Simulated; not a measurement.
We consider rock-salt CsF, described by r²SCAN+SOC (plane waves, PAW).

Settings: plane-wave cutoff 560 eV, 10×10×10 k mesh, Fermi–Dirac smearing 0.01 eV, PAW data made under PBE.

Response to compression and expansion:

```tsv
V (Å³/atom)	P (GPa)	direct gap at Γ (eV)	smallest gap on the k mesh (eV)
25.523	1.88	6.804	6.113
26.066	1.18	6.686	6.148
26.609	0.55	6.572	6.179
27.152	0.00	6.464	6.123
27.695	-0.49	6.360	6.047
28.239	-0.92	6.260	5.974
28.782	-1.30	6.164	5.903
```

The fundamental gap (6.12 eV at the equilibrium volume, with added k points) lies elsewhere than Γ–Γ.

Measured, for comparison: band gap 9.9 eV (temperature not stated, not corrected to a static lattice, our sources range from 9.90 to 10.00; as tabulated in Aguado et al. (1998), arXiv:cond-mat/9809176).

The program is a quantum-chemistry and plane-wave code.
